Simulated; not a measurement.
# SiPH (singlet): r2SCAN, PBE0 over a scan of the distance Si1–P2, 6-31G

Aim: run SiPH (singlet) with these functionals over a scan of the distance Si1–P2, and hold them against the top wave-function level at the same points.

Computed with an electronic-structure code, Gaussian basis. Level: 6-31G, all electrons in the functionals.

The runs, in order: r2SCAN, PBE0, at 1.647 Å; 1.839 Å; 2.045 Å; 2.262 Å; 2.518 Å; 2.759 Å; 3.343 Å; 3.840 Å; 4.508 Å; 5.446 Å; 6.939 Å.

8 further runs of the same task are left out: 1 for a known fault of the program, 7 that didn't finish. Runs told in other sessions of the task aren't counted.

## Step 1: What is computed

The geometry derives from a PBE0/def2-TZVP stationary point (not a proven minimum). One bond is set to the value named and the two fragments are kept rigid.

3 atoms, charge 0, spin multiplicity 1.

Atoms are counted from 1 here; the program's logs count them from 0.

Bond lengths: Si1–P2 2.045 Å, P2–H3 1.492 Å. Angles: Si1–P2–H3 60.6°.

No dispersion term is added.

The geometry shown and the zero of energy belong to the point 2.045 Å. The yardstick, FCI, and other wave-function levels (R restricted, U unrestricted, valence and pair active spaces) come from earlier runs.

## Step 2: r2SCAN, 1.647 Å

Contents of in.yaml:

```yaml
crystal:
  periodic: [false, false, false]
  atoms:
    - {symbol: Si, position_ang: [0.000000, -0.012167, 0.864817]}
    - {symbol: P, position_ang: [0.000000, -0.030534, -0.782081]}
    - {symbol: H, position_ang: [0.000000, 1.277315, -0.064310]}
basis:
  gaussian: {orbitals: 6-31G}
hamiltonian: {xc: {name: r2SCAN}}
output: {forces: true}
```

Started as:

```
dft run in.yaml --threads 1 --pin off --events-out ev --progress --plain --max-ram 4096MiB --backend cpu
```

Standard output, cut to the lines that bear on the results:

```text
Functional definition: r2SCAN
  name "r2SCAN"
  cite "Furness, Kaplan, Ning, Perdew & Sun, J. Phys. Chem. Lett. 11, 8208 (2020) doi:10.1021/acs.jpclett.0c02405"
  cite "Furness, Kaplan, Ning, Perdew & Sun, J. Phys. Chem. Lett. 11, 9248 (2020) doi:10.1021/acs.jpclett.0c03077"
  parent r2scan
[...]
312 factors; integrals over basis functions are off by at most 2.6e-4 eV
[...]
mean field -17172.04658818 eV, -631.0610724844 hartree, gradient 5.1e-5 eV, S^2 0.000000; 0 other end points of the search recorded, 0 dependent functions left out
[...]
reference -17172.04659535 eV, -631.0610727479 hartree; 15, 15 occupied and 13, 13 virtual orbitals, 312 factors
Total energy: -17172.04659535 eV, -631.0610727479 hartree
Atom 0 at     0.000000    -0.012167     0.864817 Å, force     0.000000    -0.894737    27.827313 eV/Å
Atom 1 at     0.000000    -0.030534    -0.782081 Å, force    -0.000000    -0.847397   -27.265932 eV/Å
Atom 2 at     0.000000     1.277315    -0.064310 Å, force    -0.000000     1.742134    -0.561380 eV/Å
Dipole moment:     0.000000     0.028010    -0.006657 e Å
```

It took 0.85 s on 1 thread of AMD EPYC 7R13, shared host.

## Step 3: r2SCAN, 1.839 Å

Contents of in.yaml:

```yaml
crystal:
  periodic: [false, false, false]
  atoms:
    - {symbol: Si, position_ang: [0.000000, -0.011027, 0.967037]}
    - {symbol: P, position_ang: [0.000000, -0.031535, -0.871848]}
    - {symbol: H, position_ang: [0.000000, 1.276314, -0.154077]}
basis:
  gaussian: {orbitals: 6-31G}
hamiltonian: {xc: {name: r2SCAN}}
output: {forces: true}
```

The command is unchanged.

Standard output, cut to the lines that bear on the results:

```text
Functional definition: r2SCAN
  name "r2SCAN"
  cite "Furness, Kaplan, Ning, Perdew & Sun, J. Phys. Chem. Lett. 11, 8208 (2020) doi:10.1021/acs.jpclett.0c02405"
  cite "Furness, Kaplan, Ning, Perdew & Sun, J. Phys. Chem. Lett. 11, 9248 (2020) doi:10.1021/acs.jpclett.0c03077"
  parent r2scan
[...]
312 factors; integrals over basis functions are off by at most 2.6e-4 eV
[...]
reference -17175.63235970 eV, -631.1928471572 hartree; 15, 15 occupied and 13, 13 virtual orbitals, 312 factors
Total energy: -17175.63235970 eV, -631.1928471572 hartree
Atom 0 at     0.000000    -0.011027     0.967037 Å, force    -0.000000    -0.523091    11.339916 eV/Å
Atom 1 at     0.000000    -0.031535    -0.871848 Å, force    -0.000000    -0.681189   -11.087538 eV/Å
Atom 2 at     0.000000     1.276314    -0.154077 Å, force     0.000000     1.204280    -0.252378 eV/Å
Dipole moment:    -0.000000    -0.004410     0.086795 e Å
```

Wall time 0.81 s (1 thread of AMD EPYC 7R13, shared host).

## Step 4: r2SCAN, 2.045 Å

Contents of in.yaml:

```yaml
crystal:
  periodic: [false, false, false]
  atoms:
    - {symbol: Si, position_ang: [0.000000, -0.009804, 1.076668]}
    - {symbol: P, position_ang: [0.000000, -0.032609, -0.968123]}
    - {symbol: H, position_ang: [0.000000, 1.275240, -0.250352]}
basis:
  gaussian: {orbitals: 6-31G}
magnetization: {spin_polarized: true, initial_magnetization: 0}
hamiltonian: {xc: {name: r2SCAN}}
```

Same command.

Standard output, cut to the lines that bear on the results:

```text
Functional definition: r2SCAN
  name "r2SCAN"
  cite "Furness, Kaplan, Ning, Perdew & Sun, J. Phys. Chem. Lett. 11, 8208 (2020) doi:10.1021/acs.jpclett.0c02405"
  cite "Furness, Kaplan, Ning, Perdew & Sun, J. Phys. Chem. Lett. 11, 9248 (2020) doi:10.1021/acs.jpclett.0c03077"
  parent r2scan
[...]
312 factors; integrals over basis functions are off by at most 2.6e-4 eV
[...]
mean field -17176.95269526 eV, -631.2413685943 hartree, gradient 1.8e-5 eV, S^2 0.000000; 0 other end points of the search recorded, 0 dependent functions left out
reference -17176.95270426 eV, -631.2413689250 hartree; 15, 15 occupied and 13, 13 virtual orbitals, 312 factors
Total energy: -17176.95270426 eV, -631.2413689250 hartree
```

Run time: 1.2 s. Hardware: 1 thread of AMD EPYC 7R13, shared host.

From the report: ⟨S²⟩ of the determinant 0.000 (pure singlet: 0.00).

## Step 5: r2SCAN, 2.262 Å

Contents of in.yaml:

```yaml
crystal:
  periodic: [false, false, false]
  atoms:
    - {symbol: Si, position_ang: [0.000000, -0.008515, 1.192242]}
    - {symbol: P, position_ang: [0.000000, -0.033741, -1.069617]}
    - {symbol: H, position_ang: [0.000000, 1.274108, -0.351846]}
basis:
  gaussian: {orbitals: 6-31G}
magnetization: {spin_polarized: true, initial_magnetization: 0}
hamiltonian: {xc: {name: r2SCAN}}
output: {forces: true}
```

Same command.

Standard output, cut to the lines that bear on the results:

```text
Functional definition: r2SCAN
  name "r2SCAN"
  cite "Furness, Kaplan, Ning, Perdew & Sun, J. Phys. Chem. Lett. 11, 8208 (2020) doi:10.1021/acs.jpclett.0c02405"
  cite "Furness, Kaplan, Ning, Perdew & Sun, J. Phys. Chem. Lett. 11, 9248 (2020) doi:10.1021/acs.jpclett.0c03077"
  parent r2scan
[...]
312 factors; integrals over basis functions are off by at most 2.6e-4 eV
[...]
reference -17177.00892355 eV, -631.2434349455 hartree; 15, 15 occupied and 13, 13 virtual orbitals, 312 factors
Total energy: -17177.00892355 eV, -631.2434349455 hartree
Atom 0 at     0.000000    -0.008515     1.192242 Å, force    -0.000000    -0.215201    -1.465382 eV/Å
Atom 1 at     0.000000    -0.033741    -1.069617 Å, force     0.000000    -0.474254     1.430910 eV/Å
Atom 2 at     0.000000     1.274108    -0.351846 Å, force    -0.000000     0.689455     0.034471 eV/Å
Dipole moment:    -0.000000    -0.001581     0.313953 e Å
```

It took 1.5 s on 1 thread of AMD EPYC 7R13, shared host.

From the report: ⟨S²⟩ of the determinant 0.000 (pure singlet: 0.00).

From 2.045 Å: -1.3 kcal/mol.

## Step 6: r2SCAN, 2.518 Å

Contents of in.yaml:

```yaml
crystal:
  periodic: [false, false, false]
  atoms:
    - {symbol: Si, position_ang: [0.000000, -0.006995, 1.328536]}
    - {symbol: P, position_ang: [0.000000, -0.035076, -1.189307]}
    - {symbol: H, position_ang: [0.000000, 1.272773, -0.471536]}
basis:
  gaussian: {orbitals: 6-31G}
magnetization: {spin_polarized: true, initial_magnetization: 0}
hamiltonian: {xc: {name: r2SCAN}}
output: {forces: true}
```

Launched as before.

Standard output, cut to the lines that bear on the results:

```text
Functional definition: r2SCAN
  name "r2SCAN"
  cite "Furness, Kaplan, Ning, Perdew & Sun, J. Phys. Chem. Lett. 11, 8208 (2020) doi:10.1021/acs.jpclett.0c02405"
  cite "Furness, Kaplan, Ning, Perdew & Sun, J. Phys. Chem. Lett. 11, 9248 (2020) doi:10.1021/acs.jpclett.0c03077"
  parent r2scan
[...]
312 factors; integrals over basis functions are off by at most 2.7e-4 eV
[...]
reference -17176.38090369 eV, -631.2203556416 hartree; 15, 15 occupied and 13, 13 virtual orbitals, 312 factors
Total energy: -17176.38090369 eV, -631.2203556416 hartree
Atom 0 at     0.000000    -0.006995     1.328536 Å, force     0.000000    -0.218561    -3.002722 eV/Å
Atom 1 at     0.000000    -0.035076    -1.189307 Å, force    -0.000000    -0.312305     3.067669 eV/Å
Atom 2 at     0.000000     1.272773    -0.471536 Å, force    -0.000000     0.530866    -0.064947 eV/Å
Dipole moment:     0.000000     0.031106     0.413469 e Å
```

Run time: 5.5 s. Hardware: 1 thread of AMD EPYC 7R13, shared host.

From the report: ⟨S²⟩ of the determinant 0.049 (pure singlet: 0.00).

From 2.045 Å: +13.2 kcal/mol.

## Step 7: r2SCAN, 2.759 Å

Contents of in.yaml:

```yaml
crystal:
  periodic: [false, false, false]
  atoms:
    - {symbol: Si, position_ang: [0.000000, -0.005564, 1.456844]}
    - {symbol: P, position_ang: [0.000000, -0.036332, -1.301984]}
    - {symbol: H, position_ang: [0.000000, 1.271517, -0.584213]}
basis:
  gaussian: {orbitals: 6-31G}
magnetization: {spin_polarized: true, initial_magnetization: 0}
hamiltonian: {xc: {name: r2SCAN}}
```

The command is unchanged.

Standard output, cut to the lines that bear on the results:

```text
Functional definition: r2SCAN
  name "r2SCAN"
  cite "Furness, Kaplan, Ning, Perdew & Sun, J. Phys. Chem. Lett. 11, 8208 (2020) doi:10.1021/acs.jpclett.0c02405"
  cite "Furness, Kaplan, Ning, Perdew & Sun, J. Phys. Chem. Lett. 11, 9248 (2020) doi:10.1021/acs.jpclett.0c03077"
  parent r2scan
[...]
312 factors; integrals over basis functions are off by at most 2.7e-4 eV
[...]
mean field -17175.71763961 eV, -631.1959811360 hartree, gradient 1.2e-5 eV, S^2 0.591035; 12 other end points of the search recorded, 0 dependent functions left out
reference -17175.71764934 eV, -631.1959814938 hartree; 15, 15 occupied and 13, 13 virtual orbitals, 312 factors
Total energy: -17175.71764934 eV, -631.1959814938 hartree
```

Wall time 6 s (1 thread of AMD EPYC 7R13, shared host).

From the report: ⟨S²⟩ of the determinant 0.591 (pure singlet: 0.00). The determinant of r2SCAN (⟨S²⟩ 0.59) is far from a pure spin state, so its energy mixes those of several spin states; that is harmless only where they are near-degenerate.

From 2.045 Å: +28.5 kcal/mol.

## Step 8: r2SCAN, 3.343 Å

Contents of in.yaml:

```yaml
crystal:
  periodic: [false, false, false]
  atoms:
    - {symbol: Si, position_ang: [0.000000, -0.411095, 1.989271]}
    - {symbol: P, position_ang: [0.000000, -0.448377, -1.353521]}
    - {symbol: H, position_ang: [0.000000, 0.859472, -0.635750]}
basis:
  gaussian: {orbitals: 6-31G}
magnetization: {spin_polarized: true, initial_magnetization: 0}
hamiltonian: {xc: {name: r2SCAN}}
```

Launched as before.

Standard output, cut to the lines that bear on the results:

```text
Functional definition: r2SCAN
  name "r2SCAN"
  cite "Furness, Kaplan, Ning, Perdew & Sun, J. Phys. Chem. Lett. 11, 8208 (2020) doi:10.1021/acs.jpclett.0c02405"
  cite "Furness, Kaplan, Ning, Perdew & Sun, J. Phys. Chem. Lett. 11, 9248 (2020) doi:10.1021/acs.jpclett.0c03077"
  parent r2scan
[...]
312 factors; integrals over basis functions are off by at most 2.7e-4 eV
[...]
mean field -17174.65500632 eV, -631.1569300828 hartree, gradient 4.3e-6 eV, S^2 1.338738; 14 other end points of the search recorded, 0 dependent functions left out
reference -17174.65501688 eV, -631.1569304710 hartree; 15, 15 occupied and 13, 13 virtual orbitals, 312 factors
Total energy: -17174.65501688 eV, -631.1569304710 hartree
```

It took 7.5 s on 1 thread of AMD EPYC 7R13, shared host.

From the report: ⟨S²⟩ of the determinant 1.339 (pure singlet: 0.00). The determinant of r2SCAN (⟨S²⟩ 1.34) is far from a pure spin state, so its energy mixes those of several spin states; that is harmless only where they are near-degenerate.

From 2.045 Å: +53.0 kcal/mol.

## Step 9: r2SCAN, 3.840 Å

Contents of in.yaml:

```yaml
crystal:
  periodic: [false, false, false]
  atoms:
    - {symbol: Si, position_ang: [0.000000, -0.407400, 2.320584]}
    - {symbol: P, position_ang: [0.000000, -0.450224, -1.519177]}
    - {symbol: H, position_ang: [0.000000, 0.857625, -0.801406]}
basis:
  gaussian: {orbitals: 6-31G}
magnetization: {spin_polarized: true, initial_magnetization: 0}
hamiltonian: {xc: {name: r2SCAN}}
```

Same command.

Standard output, cut to the lines that bear on the results:

```text
Functional definition: r2SCAN
  name "r2SCAN"
  cite "Furness, Kaplan, Ning, Perdew & Sun, J. Phys. Chem. Lett. 11, 8208 (2020) doi:10.1021/acs.jpclett.0c02405"
  cite "Furness, Kaplan, Ning, Perdew & Sun, J. Phys. Chem. Lett. 11, 9248 (2020) doi:10.1021/acs.jpclett.0c03077"
  parent r2scan
[...]
312 factors; integrals over basis functions are off by at most 2.7e-4 eV
[...]
mean field -17174.27666668 eV, -631.1430263578 hartree, gradient 1.2e-6 eV, S^2 1.742480; 13 other end points of the search recorded, 0 dependent functions left out
reference -17174.27667797 eV, -631.1430267726 hartree; 15, 15 occupied and 13, 13 virtual orbitals, 312 factors
Total energy: -17174.27667797 eV, -631.1430267726 hartree
```

Wall time 9.5 s (1 thread of AMD EPYC 7R13, shared host).

From the report: ⟨S²⟩ of the determinant 1.742 (pure singlet: 0.00). The determinant of r2SCAN (⟨S²⟩ 1.74) is far from a pure spin state, so its energy mixes those of several spin states; that is harmless only where they are near-degenerate.

From 2.045 Å: +61.7 kcal/mol.

## Step 10: r2SCAN, 4.508 Å

Contents of in.yaml:

```yaml
crystal:
  periodic: [false, false, false]
  atoms:
    - {symbol: Si, position_ang: [0.000000, -0.402434, 2.765889]}
    - {symbol: P, position_ang: [0.000000, -0.452707, -1.741830]}
    - {symbol: H, position_ang: [0.000000, 0.855142, -1.024059]}
basis:
  gaussian: {orbitals: 6-31G}
magnetization: {spin_polarized: true, initial_magnetization: 0}
hamiltonian: {xc: {name: r2SCAN}}
```

Launched as before.

Standard output, cut to the lines that bear on the results:

```text
Functional definition: r2SCAN
  name "r2SCAN"
  cite "Furness, Kaplan, Ning, Perdew & Sun, J. Phys. Chem. Lett. 11, 8208 (2020) doi:10.1021/acs.jpclett.0c02405"
  cite "Furness, Kaplan, Ning, Perdew & Sun, J. Phys. Chem. Lett. 11, 9248 (2020) doi:10.1021/acs.jpclett.0c03077"
  parent r2scan
[...]
312 factors; integrals over basis functions are off by at most 2.7e-4 eV
[...]
mean field -17174.09923461 eV, -631.1365058495 hartree, gradient 9.8e-6 eV, S^2 1.935536; 15 other end points of the search recorded, 0 dependent functions left out
reference -17174.09924637 eV, -631.1365062815 hartree; 15, 15 occupied and 13, 13 virtual orbitals, 312 factors
Total energy: -17174.09924637 eV, -631.1365062815 hartree
```

Wall time 17 s (1 thread of AMD EPYC 7R13, shared host).

From the report: ⟨S²⟩ of the determinant 1.936 (pure singlet: 0.00). The determinant of r2SCAN (⟨S²⟩ 1.94) is far from a pure spin state, so its energy mixes those of several spin states; that is harmless only where they are near-degenerate.

From 2.045 Å: +65.8 kcal/mol.

## Step 11: r2SCAN, 5.446 Å

Contents of in.yaml:

```yaml
crystal:
  periodic: [false, false, false]
  atoms:
    - {symbol: Si, position_ang: [0.000000, -0.395460, 3.391184]}
    - {symbol: P, position_ang: [0.000000, -0.456194, -2.054477]}
    - {symbol: H, position_ang: [0.000000, 0.851655, -1.336706]}
basis:
  gaussian: {orbitals: 6-31G}
magnetization: {spin_polarized: true, initial_magnetization: 0}
hamiltonian: {xc: {name: r2SCAN}}
output: {forces: true}
```

Same command.

Standard output:

```text
Functional definition: r2SCAN
  name "r2SCAN"
  cite "Furness, Kaplan, Ning, Perdew & Sun, J. Phys. Chem. Lett. 11, 8208 (2020) doi:10.1021/acs.jpclett.0c02405"
  cite "Furness, Kaplan, Ning, Perdew & Sun, J. Phys. Chem. Lett. 11, 9248 (2020) doi:10.1021/acs.jpclett.0c03077"
  parent r2scan
  parameter k0 = 0.174
  parameter k1 = 0.065
  parameter a1 = 4.9479
  exchange = r2scan_x(k0 = k0, k1 = k1, a1 = a1)
  correlation = r2scan_c
312 factors; integrals over basis functions are off by at most 2.9e-4 eV
mean field evaluation 1: about -17147.3432 eV, gradient 2.7e1 eV
mean field evaluation 2: about -16858.6407 eV, gradient 6.2e1 eV
mean field evaluation 4: about -17039.1860 eV, gradient 5.8e1 eV
mean field evaluation 8: about -17171.3126 eV, gradient 3.1e0 eV
mean field evaluation 16: about -17171.6611 eV, gradient 9.8e-6 eV
mean field evaluation 32: about -17174.0351 eV, gradient 6.6e-4 eV
mean field evaluation 64: about -17173.1690 eV, gradient 3.1e-3 eV
mean field evaluation 96: about -17174.0344 eV, gradient 7.4e-3 eV
mean field evaluation 128: about -17174.0350 eV, gradient 2.5e-2 eV
mean field evaluation 160: about -17174.0364 eV, gradient 3.7e-1 eV
mean field evaluation 192: about -17167.4863 eV, gradient 1.2e1 eV
mean field evaluation 224: about -17174.0373 eV, gradient 3.3e-3 eV
mean field -17174.03509062 eV, -631.1341486012 hartree, gradient 9.7e-11 eV, S^2 1.997547; 13 other end points of the search recorded, 0 dependent functions left out
the calculation of the forces begins
reference -17174.03510364 eV, -631.1341490795 hartree; 15, 15 occupied and 13, 13 virtual orbitals, 312 factors
Total energy: -17174.03510364 eV, -631.1341490795 hartree
Atom 0 at     0.000000    -0.395460     3.391184 Å, force    -0.000000    -0.001542    -0.025905 eV/Å
Atom 1 at     0.000000    -0.456194    -2.054477 Å, force    -0.000000     0.333774     0.213457 eV/Å
Atom 2 at     0.000000     0.851655    -1.336706 Å, force     0.000000    -0.332232    -0.187552 eV/Å
Dipole moment:     0.000000     0.149412     0.111890 e Å
```

Run time: 18 s. Hardware: 1 thread of AMD EPYC 7R13, shared host.

From the report: ⟨S²⟩ of the determinant 1.998 (pure singlet: 0.00). The determinant of r2SCAN (⟨S²⟩ 2.00) is far from a pure spin state, so its energy mixes those of several spin states; that is harmless only where they are near-degenerate.

From 2.045 Å: +67.3 kcal/mol.

(Part 1 of 3 ends here.)
